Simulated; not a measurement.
# BH₃Cl (doublet): the correlation ladder at distance Cl1–H2 along a hydrogen transfer = 1.503 Å, cc-pVDZ

Aim: climb from Hartree-Fock through coupled cluster and multireference methods for BH₃Cl (doublet) at one geometry and basis, and see what each rung misses.

Computed with an electronic-structure code, Gaussian basis. Level: cc-pVDZ, core rule «outside noble gas», up to 6 orbitals frozen.

Plan: UHF; CCSD(T) on ROHF; CCSD(T) on UHF; BCCD(T) on ROHF; CISD; CCSDT(Q) on ROHF; CCSDT(Q) on UHF; CASSCF and MRCISD+Q, 3 electrons in 3 orbitals; CASSCF and NEVPT2, 3 electrons in 3 orbitals.

15 further runs of the same task are left out: 9 for a known fault of the program, 4 that didn't finish, 2 set aside as unsound or not needed.

### Step 1. The system

The geometry derives from fragments relaxed apart (PBE0/def2-TZVP) and kept rigid, so it is no stationary point. A hydrogen atom is moved between rigid fragments.

5 atoms, charge 0, spin multiplicity 2.

Atoms are counted from 1 here; the program's logs count them from 0.

Bond lengths: Cl1–H2 1.503 Å, H2–B3 1.260 Å, B3–H4 1.191 Å, B3–H5 1.191 Å. Angles: Cl1–H2–B3 180.0°, H2–B3–H4 115.3°, H2–B3–H5 115.3°, H4–B3–H5 129.4°.

In the tables R marks a restricted open-shell determinant and U an unrestricted one; 'pair' is the active space of 3 electrons in 3 orbitals; energies count from the table's Hartree-Fock row.

### Step 2. UHF

in.yaml reads:

```yaml
crystal:
  periodic: [false, false, false]
  atoms:
    - {symbol: Cl, position_ang: [-0.770613, 0.000000, 0.000000]}
    - {symbol: H, position_ang: [0.732387, 0.000000, 0.000000]}
    - {symbol: B, position_ang: [1.992387, 0.000000, 0.000000]}
    - {symbol: H, position_ang: [2.501460, 0.000000, 1.077008]}
    - {symbol: H, position_ang: [2.501460, 0.000000, -1.077008]}
basis:
  gaussian: {orbitals: cc-pVDZ}
magnetization: {spin_polarized: true, initial_magnetization: 1}
hamiltonian: {xc: hf}
output: {orbitals: {seedname: orbitals}}
```

Run with:

```bash
$ dft run in.yaml --threads 1 --pin off --events-out ev --progress --plain --max-ram 2393MiB
```

What it wrote:

```text
Functional definition: HF
  name "HF"
  cite "Fock, Z. Phys. 61, 126 (1930) doi:10.1007/BF01340294"
  parent pbe
  exchange = exact_x
  correlation = 0
455 factors; integrals over basis functions are off by at most 1.3e-3 eV
mean field evaluation 1: about -13218.7578 eV, gradient 1.1e1 eV
mean field evaluation 2: about -13218.7819 eV, gradient 1.1e1 eV
mean field evaluation 4: about -13220.0303 eV, gradient 1.8e0 eV
mean field evaluation 8: about -13220.1017 eV, gradient 1.1e-1 eV
mean field -13220.10210463 eV, -485.8297914382 hartree, gradient 5.7e-5 eV, S^2 0.770077; 0 other end points of the search recorded, 0 dependent functions left out
reference -13220.10210463 eV, -485.8297914382 hartree; 13, 12 occupied and 34, 35 virtual orbitals, 455 factors
Total energy: -13220.10210463 eV, -485.8297914382 hartree
```

It took 0.33 s on 1 thread of Arm Neoverse V1, shared host.

From the report: ⟨S²⟩ of the determinant 0.770 (pure doublet: 0.75).

### Step 3. CCSD(T) on ROHF

Changes to in.yaml since step 2:

```diff
@@ -10,4 +10,4 @@
   gaussian: {orbitals: cc-pVDZ}
-magnetization: {spin_polarized: true, initial_magnetization: 1}
-hamiltonian: {xc: hf}
-output: {orbitals: {seedname: orbitals}}
+magnetization: {spin_polarized: false, initial_magnetization: 1}
+correlation: {method: ccsd_t, electrons: outside_noble_gas}
+output: {forces: true}
```

Launched as before.

What it wrote, cut to the lines that bear on the results:

```text
Functional definition: HF
  name "HF"
  cite "Fock, Z. Phys. 61, 126 (1930) doi:10.1007/BF01340294"
  parent pbe
[...]
455 factors; integrals over basis functions are off by at most 1.3e-3 eV
[...]
mean field -13219.89424325 eV, -485.8221526731 hartree, gradient 1.9e-6 eV, S^2 0.750000; 3 other end points of the search recorded, 0 dependent functions left out
[...]
determinant -13219.89424325 eV, -485.8221526731 hartree, with singles and doubles -13227.15160908 eV, -486.0888559481 hartree
determinant -13217.58177083 eV, -485.7371708794 hartree, with singles and doubles -13224.68559133 eV, -485.9982314676 hartree
determinant -13217.53933646 eV, -485.7356114450 hartree, with singles and doubles -13224.64090473 eV, -485.9965892652 hartree
determinant -13217.02767474 eV, -485.7168082236 hartree, with singles and doubles -13224.68753033 eV, -485.9983027246 hartree
[...]
reference -13219.89424325 eV, -485.8221526731 hartree; 7, 6 occupied and 34, 35 virtual orbitals, 455 factors
second order -6.19927357 eV of doubles, -0.11882219 eV of singles
cycle   1  -7.25719399 eV  change    1.7e-4 eV  update   5.7e-4
[...]
cycle   7  -7.25720580 eV  change   -1.6e-6 eV  update   1.2e-6
perturbative correction -0.13298612 eV, -0.0048871499 hartree
[...]
Total energy: -13227.28443517 eV, -486.0937372169 hartree
Atom 0 at    -0.770613     0.000000     0.000000 Å, force    -1.674656    -0.000000    -0.000000 eV/Å
Atom 1 at     0.732387     0.000000     0.000000 Å, force     0.089480     0.000000    -0.000000 eV/Å
Atom 2 at     1.992387     0.000000     0.000000 Å, force     1.114180    -0.000000    -0.000000 eV/Å
Atom 3 at     2.501460     0.000000     1.077008 Å, force     0.235498    -0.000000     0.215653 eV/Å
Atom 4 at     2.501460     0.000000    -1.077008 Å, force     0.235498    -0.000000    -0.215653 eV/Å
Dipole moment:     0.472141    -0.000000     0.000000 e Å
```

It took 6.5 s on 1 thread of Arm Neoverse V1, shared host.

From the report: correlation -7.3902 eV; T1 0.015; largest double amplitude 0.05.

### Step 4. CCSD(T) on UHF

Changes to in.yaml since step 3:

```diff
@@ -10,3 +10,3 @@
   gaussian: {orbitals: cc-pVDZ}
-magnetization: {spin_polarized: false, initial_magnetization: 1}
+magnetization: {spin_polarized: true, initial_magnetization: 1}
 correlation: {method: ccsd_t, electrons: outside_noble_gas}
```

The command is unchanged.

What it wrote, cut to the lines that bear on the results:

```text
Functional definition: HF
  name "HF"
  cite "Fock, Z. Phys. 61, 126 (1930) doi:10.1007/BF01340294"
  parent pbe
[...]
455 factors; integrals over basis functions are off by at most 1.3e-3 eV
[...]
mean field -13220.10210463 eV, -485.8297914382 hartree, gradient 2.9e-6 eV, S^2 0.770077; 3 other end points of the search recorded, 0 dependent functions left out
determinant -13220.10210463 eV, -485.8297914382 hartree, with singles and doubles -13227.15693565 eV, -486.0890516962 hartree
determinant -13217.69509116 eV, -485.7413353247 hartree, with singles and doubles -13224.68839958 eV, -485.9983346688 hartree
determinant -13217.65219237 eV, -485.7397588233 hartree, with singles and doubles -13224.64372151 eV, -485.9966927801 hartree
determinant -13217.14254117 eV, -485.7210294870 hartree, with singles and doubles -13224.68923646 eV, -485.9983654235 hartree
[...]
reference -13220.10210463 eV, -485.8297914382 hartree; 7, 6 occupied and 34, 35 virtual orbitals, 455 factors
second order -6.04607134 eV of doubles, -0.00000000 eV of singles
cycle   1  -7.05484224 eV  change   -1.1e-5 eV  update   6.3e-4
[...]
cycle   7  -7.05494819 eV  change   -2.9e-6 eV  update   1.2e-6
perturbative correction -0.12689233 eV, -0.0046632073 hartree
[...]
Total energy: -13227.28394516 eV, -486.0937192096 hartree
Atom 0 at    -0.770613     0.000000     0.000000 Å, force    -1.675966     0.000000    -0.000000 eV/Å
Atom 1 at     0.732387     0.000000     0.000000 Å, force     0.093301    -0.000000     0.000000 eV/Å
Atom 2 at     1.992387     0.000000     0.000000 Å, force     1.112047    -0.000000     0.000000 eV/Å
Atom 3 at     2.501460     0.000000     1.077008 Å, force     0.235309    -0.000000     0.215196 eV/Å
Atom 4 at     2.501460     0.000000    -1.077008 Å, force     0.235309     0.000000    -0.215196 eV/Å
Dipole moment:     0.472154     0.000000    -0.000000 e Å
```

It took 7 s on 1 thread of Arm Neoverse V1, shared host.

From the report: ⟨S²⟩ of the determinant 0.770 (pure doublet: 0.75); correlation -7.1818 eV; T1 0.012; largest double amplitude 0.04.

### Step 5. BCCD(T) on ROHF

Changes to in.yaml since step 4:

```diff
@@ -10,4 +10,3 @@
   gaussian: {orbitals: cc-pVDZ}
-magnetization: {spin_polarized: true, initial_magnetization: 1}
-correlation: {method: ccsd_t, electrons: outside_noble_gas}
-output: {forces: true}
+magnetization: {spin_polarized: false, initial_magnetization: 1}
+correlation: {method: bccd_t, electrons: outside_noble_gas}
```

Launched as before.

What it wrote, cut to the lines that bear on the results:

```text
Functional definition: HF
  name "HF"
  cite "Fock, Z. Phys. 61, 126 (1930) doi:10.1007/BF01340294"
  parent pbe
[...]
455 factors; integrals over basis functions are off by at most 1.3e-3 eV
[...]
mean field -13219.89424325 eV, -485.8221526731 hartree, gradient 1.9e-6 eV, S^2 0.750000; 3 other end points of the search recorded, 0 dependent functions left out
[...]
determinant -13219.89424325 eV, -485.8221526731 hartree, with singles and doubles -13227.15160908 eV, -486.0888559481 hartree
determinant -13217.58177083 eV, -485.7371708794 hartree, with singles and doubles -13224.68559133 eV, -485.9982314676 hartree
determinant -13217.53933646 eV, -485.7356114450 hartree, with singles and doubles -13224.64090473 eV, -485.9965892652 hartree
determinant -13217.02767474 eV, -485.7168082236 hartree, with singles and doubles -13224.68753033 eV, -485.9983027246 hartree
6 core orbitals not correlated: weight in the atoms' cores, before any rotation towards them, 1.000 or more for the frozen orbitals, at most 0.000 for the correlated occupied ones
reference -13219.89424325 eV, -485.8221526731 hartree; 7, 6 occupied and 34, 35 virtual orbitals, 455 factors
second order -6.19927357 eV of doubles, -0.11882219 eV of singles
cycle   1  -7.25878395 eV  change   -1.4e-3 eV  update   2.9e-3
[...]
cycle   7  -7.25636097 eV  change    3.4e-6 eV  update   1.4e-5
perturbative correction -0.13350378 eV, -0.0049061733 hartree
Total energy: -13227.28410800 eV, -486.0937251936 hartree
```

Run time: 3.4 s. Hardware: 1 thread of Arm Neoverse V1, shared host.

From the report: correlation -7.3899 eV; largest double amplitude 0.04.

### Step 6. CISD

Changes to in.yaml since step 5:

```diff
@@ -11,2 +11,2 @@
 magnetization: {spin_polarized: false, initial_magnetization: 1}
-correlation: {method: bccd_t, electrons: outside_noble_gas}
+correlation: {active_space: {ras: {orbitals: [6, 1, 34], electrons: 13, max_holes: 2, max_particles: 2}, fixed_orbitals: true}}
```

The command is unchanged.

What it wrote:

```text
Functional definition: HF
  name "HF"
  cite "Fock, Z. Phys. 61, 126 (1930) doi:10.1007/BF01340294"
  parent pbe
  exchange = exact_x
  correlation = 0
455 factors; integrals over basis functions are off by at most 1.3e-3 eV
mean field evaluation 1: about -13218.6680 eV, gradient 1.4e1 eV
mean field evaluation 2: about -13218.6912 eV, gradient 1.4e1 eV
mean field evaluation 4: about -13219.8572 eV, gradient 1.5e0 eV
mean field evaluation 8: about -13219.8911 eV, gradient 3.3e-1 eV
mean field evaluation 16: about -13219.8942 eV, gradient 1.9e-6 eV
mean field -13219.89424325 eV, -485.8221526731 hartree, gradient 1.9e-6 eV, S^2 0.750000; 0 other end points of the search recorded, 0 dependent functions left out
reference -13219.89424325 eV, -485.8221526731 hartree; 13, 12 occupied and 34, 35 virtual orbitals, 455 factors
state -13226.59105670 eV, -486.0682560281 hartree
Total energy: -13226.59105670 eV, -486.0682560281 hartree
```

It took 3.5 s on 1 thread of Arm Neoverse V1, shared host.

From the report: 29,323 determinants.

[end of part 1 of 2]
